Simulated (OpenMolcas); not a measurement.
**SiH2Cl2 (dichlorosilane (DCS)): TPSS/6-311+G(d,p)**

We compute energy and forces of SiH2Cl2 (dichlorosilane (DCS)). 

Program for the calculation: OpenMolcas 26.06.

## Step 1: The structure to begin with

SiH2Cl2: 5 atoms, total charge 0, spin state singlet. As SMILES, `Cl[SiH2]Cl`. The shape is that of a PBE0-D4/def2-TZVP optimisation.

Bond lengths: Cl1–Si2 2.040 Å, Si2–Cl3 2.040 Å, Si2–H4 1.476 Å, Si2–H5 1.476 Å. Angles: Cl1–Si2–Cl3 110.1°, Cl1–Si2–H4 108.5°, Cl1–Si2–H5 108.5°, Cl3–Si2–H4 108.5°, Cl3–Si2–H5 108.5°, H4–Si2–H5 112.7°.

## Step 2: Energy and forces at TPSS/6-311+G(d,p)

Contents of calc.input:

```
&gateway
 baslib = $CurrDir
 coord
 5
 bohr
 Cl    -1.95794524    -0.74341826     3.04113625
 Si     0.25851453    -0.13549336    -0.05461309
 Cl    -1.51026912     2.26162423    -2.50199739
 H      0.66518360    -2.57418493    -1.34397322
 H      2.63900253     1.05182156     0.78121278
 basis = 6-311pGss
 group = NoSym

&seward
 gridinput
 Grid=UltraFine
 End of Grid

&scf
 ksdft = 2
 1.0 MGGA_X_TPSS
 1.0 MGGA_C_TPSS
 thresholds = 1e-10 1e-07 1e-07 1e-05
 prorbitals = 0

&alaska
```

The basis set 6-311+G** is read from a file made from the Basis Set Exchange's data (not shown).

Command:

```console
export MOLCAS_MEM=1860
pymolcas calc.input > calc.log
```

Q: Predict the results. Wanted: total energy; dipole moment; HOMO energy; LUMO energy; HOMO–LUMO gap; largest force on an atom.

**Answer.** As computed:

At TPSS/6-311+G**:

| quantity | value |
| --- | --- |
| total energy | -1211.27913 Eh |
| dipole moment | 1.49 D |
| HOMO energy | -8.01 eV |
| LUMO energy | -0.98 eV |
| HOMO–LUMO gap | 7.03 eV |
| largest force on an atom | 0.462 eV/Å |

What this shows: The largest force is 0.46 eV/Å: the shape isn't a stationary point for this species at this level. Experiment gives 1.13 D for the dipole moment (NIST CCCBDB), so the computed value is 0.36 D (31 %) too high.

**Sources of the measured values.**

From NIST CCCBDB, for the gas: dipole moment 1.13 D.

The OpenMolcas run behind this (5 atoms in its input) took 40 s of wall time on one thread of Intel Xeon Platinum 8488C (Sapphire Rapids). The host was shared, so the time is rough.
